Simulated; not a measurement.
# C5H8: reading failed and doubtful runs

3 inputs were typed for C5H8. Each is run as it stands; the log then has to tell whether the result can be used.

Method: the settings change from run to run; program: unnamed code, Gaussian basis.

## (1) The molecule

The geometry comes from an earlier relaxation with PBE0-D4 in a triple-zeta def2 set; it is a stationary point, not always the lowest conformer.

SMILES `C#CC(C)C`, 13 atoms, charge 0, spin multiplicity 1.

Atoms are counted from 1 here; the program's logs count them from 0.

Bond lengths: C1–C2 1.201 Å, C1–H6 1.064 Å, C2–C3 1.458 Å, C3–C4 1.528 Å, C3–C5 1.528 Å, C3–H7 1.097 Å, C4–H8 1.093 Å, C4–H9 1.092 Å, C4–H10 1.091 Å, C5–H11 1.091 Å, C5–H12 1.092 Å, C5–H13 1.093 Å. Angles: C2–C1–H6 179.7°, C1–C2–C3 179.0°, C2–C3–C4 110.9°, C2–C3–C5 110.9°, C2–C3–H7 107.2°, C4–C3–C5 111.5°, C4–C3–H7 108.1°, C5–C3–H7 108.1°, C3–C4–H8 110.1°, C3–C4–H9 110.4°, C3–C4–H10 111.2°, H8–C4–H9 108.3°, H8–C4–H10 108.6°, H9–C4–H10 108.1°, C3–C5–H11 111.2°, C3–C5–H12 110.4°, C3–C5–H13 110.1°, H11–C5–H12 108.1° and more.

## (2) Try 1

File in.yaml:

```yaml
crystal:
  periodic: [false, false, false]
  atoms:
    - {symbol: C, position_ang: [-2.725180, 3.772712, -2.930128]}
    - {symbol: C, position_ang: [-1.288439, 2.038478, -1.880022]}
    - {symbol: C, position_ang: [1.005566, -0.191591, -0.445770]}
    - {symbol: C, position_ang: [1.555310, 0.832992, 2.797816]}
    - {symbol: C, position_ang: [-0.422016, -3.288432, -0.422793]}
    - {symbol: H, position_ang: [-4.157945, 5.183336, -4.227897]}
    - {symbol: H, position_ang: [3.025497, 0.034700, -1.318579]}
    - {symbol: H, position_ang: [2.984122, -0.596303, 3.962584]}
    - {symbol: H, position_ang: [-0.704821, 0.824996, 4.088654]}
    - {symbol: H, position_ang: [2.293566, 2.921569, 2.935372]}
    - {symbol: H, position_ang: [-0.790430, -3.546112, -2.920704]}
    - {symbol: H, position_ang: [-2.566756, -3.506390, 0.456297]}
    - {symbol: H, position_ang: [1.046952, -4.828649, 0.325583]}
basis:
  gaussian: {orbitals: def2-TZVPP, point_charges: [{charge: 0.50, position_ang: [5.837, 0.793, -0.571]}]}
total_charge: 1
magnetization: {spin_polarized: true, initial_magnetization: 1}
hamiltonian: {xc: {name: B2GP-PLYP}}
accuracy: high
```

Started as:

```sh
dft run in.yaml --threads 4 --pin off --events-out ev --progress --plain --max-ram 10444MiB
```

The log of the run:

```text
Functional definition: B2GP-PLYP
  name "B2GP-PLYP"
  cite "Karton, Tarnopolsky, Lamère, Schatz & Martin, J. Phys. Chem. A 112, 12868 (2008) doi:10.1021/jp801805p"
  cite "Becke, Phys. Rev. A 38, 3098 (1988) doi:10.1103/PhysRevA.38.3098"
  cite "Lee, Yang & Parr, Phys. Rev. B 37, 785 (1988) doi:10.1103/PhysRevB.37.785"
  parameter a = 0.65
  parameter c = 0.36
  exchange = (1 - a)*b88_x + a*exact_x
  correlation = (1 - c)*lyp_c + c*(mp2_os + mp2_ss)
4093 factors; integrals over basis functions are off by at most 3.3e-7 eV
mean field evaluation 1: about -5198.4119 eV, gradient 3.8e1 eV
mean field evaluation 2: about -5198.4060 eV, gradient 3.8e1 eV
mean field evaluation 4: about -4779.6075 eV, gradient 1.5e2 eV
mean field evaluation 8: about -5228.2566 eV, gradient 6.9e0 eV
mean field evaluation 16: about -5240.5858 eV, gradient 7.8e-1 eV
mean field evaluation 32: about -5240.6724 eV, gradient 3.1e-1 eV
Error: SIGTERM received: run cancelled behind 55 evaluations of the mean field
```

Run time: 91 s. Hardware: 4 threads of Arm Neoverse V1, shared host.

**Diagnosis.** The run hit its time limit. The geometry is stretched to more than twice its size. The shortest distance is 2.21 Å (C3–H7), against 1.06 Å in the relaxed molecule. It also asks for charge 1 and multiplicity 2, another species or state than the molecule above. Its coordinates are also moved off the relaxed structure. To mend it, use the relaxed coordinates, and remove the point charge, and set charge and spin to those of the species named.

## (3) Try 2

File in.yaml:

```yaml
crystal:
  periodic: [false, false, false]
  atoms:
    - {symbol: C, position_ang: [-1.208111, 1.737683, -1.349812]}
    - {symbol: C, position_ang: [-0.469666, 0.944905, -0.831657]}
    - {symbol: C, position_ang: [0.408644, -0.023482, -0.186246]}
    - {symbol: C, position_ang: [0.661360, 0.358413, 1.271753]}
    - {symbol: C, position_ang: [-0.159983, -1.437052, -0.304362]}
    - {symbol: H, position_ang: [-1.858940, 2.441246, -1.812013]}
    - {symbol: H, position_ang: [1.403791, -0.050514, 1.781731]}
    - {symbol: H, position_ang: [1.353791, -0.350514, 1.731731]}
    - {symbol: H, position_ang: [-0.272889, 0.342548, 1.837478]}
    - {symbol: H, position_ang: [1.087406, 1.359705, 1.349182]}
    - {symbol: H, position_ang: [-0.318065, -1.712812, -1.347943]}
    - {symbol: H, position_ang: [-1.118920, -1.506812, 0.213992]}
    - {symbol: H, position_ang: [0.527059, -2.157702, 0.145368]}
basis:
  gaussian: {orbitals: def2-TZVPP}
hamiltonian: {xc: {name: B3LYP}, dispersion: d3bj}
output: {forces: true}
```

Same command.

The log of the run:

```text
Functional definition: B3LYP
  name "B3LYP"
  cite "Stephens, Devlin, Chabalowski & Frisch, J. Phys. Chem. 98, 11623 (1994) doi:10.1021/j100096a001"
  cite "Becke, Phys. Rev. A 38, 3098 (1988) doi:10.1103/PhysRevA.38.3098"
  cite "Lee, Yang & Parr, Phys. Rev. B 37, 785 (1988) doi:10.1103/PhysRevB.37.785"
  cite "Vosko, Wilk & Nusair, Can. J. Phys. 58, 1200 (1980) doi:10.1139/p80-159"
  parameter a0 = 0.2
  parameter ax = 0.72
  parameter ac = 0.81
  exchange = (1 - a0 - ax)*slater_x + ax*b88_x + a0*exact_x
  correlation = (1 - ac)*vwn_rpa_c + ac*lyp_c
1372 factors; their error is unknown
mean field evaluation 1: about -5282.3815 eV, gradient 7.2e1 eV
mean field evaluation 2: about -5248.6214 eV, gradient 1.1e2 eV
mean field evaluation 4: about -5295.1936 eV, gradient 1.2e1 eV
mean field evaluation 8: about -5295.5904 eV, gradient 2.1e-1 eV
mean field evaluation 16: about -5295.5744 eV, gradient 1.0e-2 eV
mean field -5295.57439830 eV, -194.6087696683 hartree, gradient 1.5e-5 eV, S^2 0.000000; 0 other end points of the search recorded, 0 dependent functions left out
the calculation of the forces begins
reference -5295.57467096 eV, -194.6087796885 hartree; 19, 19 occupied and 248, 248 virtual orbitals, 1372 factors
Total energy: -5296.01234730 eV, -194.6248639972 hartree
Atom 0 at    -1.208111     1.737683    -1.349812 Å, force    -0.943323     0.950384    -0.549788 eV/Å
Atom 1 at    -0.469666     0.944905    -0.831657 Å, force     2.358290    -1.480284     1.774040 eV/Å
Atom 2 at     0.408644    -0.023482    -0.186246 Å, force    -0.157518     0.228773    -0.326509 eV/Å
Atom 3 at     0.661360     0.358413     1.271753 Å, force    -7.901085     5.885601    -6.744229 eV/Å
Atom 4 at    -0.159983    -1.437052    -0.304362 Å, force     0.336946     0.515627     0.279882 eV/Å
Atom 5 at    -1.858940     2.441246    -1.812013 Å, force     0.125310    -0.134454     0.004666 eV/Å
Atom 6 at     1.403791    -0.050514     1.781731 Å, force    22.761166   102.116979    21.110497 eV/Å
Atom 7 at     1.353791    -0.350514     1.731731 Å, force   -16.706589  -106.698866   -17.038203 eV/Å
Atom 8 at    -0.272889     0.342548     1.837478 Å, force     0.425601    -0.729201     1.282005 eV/Å
Atom 9 at     1.087406     1.359705     1.349182 Å, force     0.017804    -0.102018     0.016636 eV/Å
Atom 10 at    -0.318065    -1.712812    -1.347943 Å, force     0.086835     0.031449     0.124813 eV/Å
Atom 11 at    -1.118920    -1.506812     0.213992 Å, force    -0.396694    -0.333366     0.137392 eV/Å
Atom 12 at     0.527059    -2.157702     0.145368 Å, force    -0.006742    -0.250624    -0.071204 eV/Å
Dipole moment:     0.504982    -0.158657     1.261401 e Å
```

It took 4.9 s on 4 threads of Arm Neoverse V1, shared host; peak memory 0.72 GiB.

**Diagnosis.** The run converged, but a converged run isn't a right one. One atom was put on top of another. The shortest distance is 0.31 Å (H7–H8), against 1.06 Å in the relaxed molecule. Its energy is no property of the relaxed molecule. Cure: restore the atom's position.

## (4) Try 3

File in.yaml:

```yaml
crystal:
  periodic: [false, false, false]
  atoms:
    - {symbol: C, position_ang: [-1.208111, 1.737683, -1.349812]}
    - {symbol: C, position_ang: [-0.469666, 0.944905, -0.831657]}
    - {symbol: C, position_ang: [0.408644, -0.023482, -0.186246]}
    - {symbol: C, position_ang: [0.661360, 0.358413, 1.271753]}
    - {symbol: C, position_ang: [-0.159983, -1.437052, -0.304362]}
    - {symbol: H, position_ang: [-1.858940, 2.441246, -1.812013]}
    - {symbol: H, position_ang: [1.368314, 0.003845, -0.717481]}
    - {symbol: H, position_ang: [1.353791, -0.350514, 1.731731]}
    - {symbol: H, position_ang: [-0.272889, 0.342548, 1.837478]}
    - {symbol: H, position_ang: [1.087406, 1.359705, 1.349182]}
    - {symbol: H, position_ang: [-0.318065, -1.712812, -1.347943]}
    - {symbol: H, position_ang: [-1.118920, -1.506812, 0.213992]}
    - {symbol: H, position_ang: [0.527059, -2.157702, 0.145368]}
basis:
  gaussian: {orbitals: def2-SVP}
total_charge: -1
magnetization: {spin_polarized: true, initial_magnetization: 1}
hamiltonian: {xc: {name: CCSD(T)}}
```

Same command.

The log of the run:

```text
Error: YAML parse error: error: line 21 column 19: hamiltonian.xc: no functional is named "CCSD(T)"; the names, which are not case-sensitive, are SVWN5, SPW92, PBE, PBE0, PBEsol, revPBE, revPBE0, RPBE, rPW86-PBE, HSE06, wPBEh, LC-wPBE, HISS, HF, BLYP, B3LYP, B3LYP5, BHLYP, CAM-B3LYP, r2SCAN, r2SCANh, r2SCAN0, r2SCAN50, B97, wB97, wB97X, wB97X-V, B97M-V, wB97M-V, B2PLYP, B2GP-PLYP, PBE0-DH, PBE-QIDH
  --> <input>:21:19
   |
19 | total_charge: -1
20 | magnetization: {spin_polarized: true, initial_magnetization: 1}
21 | hamiltonian: {xc: {name: CCSD(T)}}
   |                   ^ hamiltonian.xc: no functional is named "CCSD(T)"; the names, which are not case-sensitive, are SVWN5, SPW92, PBE, PBE0, PBEsol, revPBE, revPBE0, RPBE, rPW86-PBE, HSE06, wPBEh, LC-wPBE, HISS, HF, BLYP, B3LYP, B3LYP5, BHLYP, CAM-B3LYP, r2SCAN, r2SCANh, r2SCAN0, r2SCAN50, B97, wB97, wB97X, wB97X-V, B97M-V, wB97M-V, B2PLYP, B2GP-PLYP, PBE0-DH, PBE-QIDH
```

It took 0.05 s on 4 threads of Arm Neoverse V1, shared host.

What is wrong: Refused before any calculation. The method's name isn't one that the program takes here. It also asks for charge -1 and multiplicity 2, another species or state than the molecule above. Fix: set xc to hf, put the coupled-cluster method under correlation, and drop any dispersion key, and set charge and spin to those of the species named.

## (5) How the tries ended

```csv
try,level,ended,cause,time
1,B2GP-PLYP/def2-TZVPP,timeout,the geometry is stretched to more than twice its size,91 s
2,B3LYP/def2-TZVPP,converged,one atom was put on top of another,4.9 s
3,CCSD(T)/def2-SVP,refused,the method's name isn't one that the program takes here,0.05 s
```

1 timeout, 1 converged, 1 refused. A refusal costs next to no computing time. The dangerous case is the input that converges on a wrong geometry, charge, spin, basis or grid: often only a look at the input shows it.
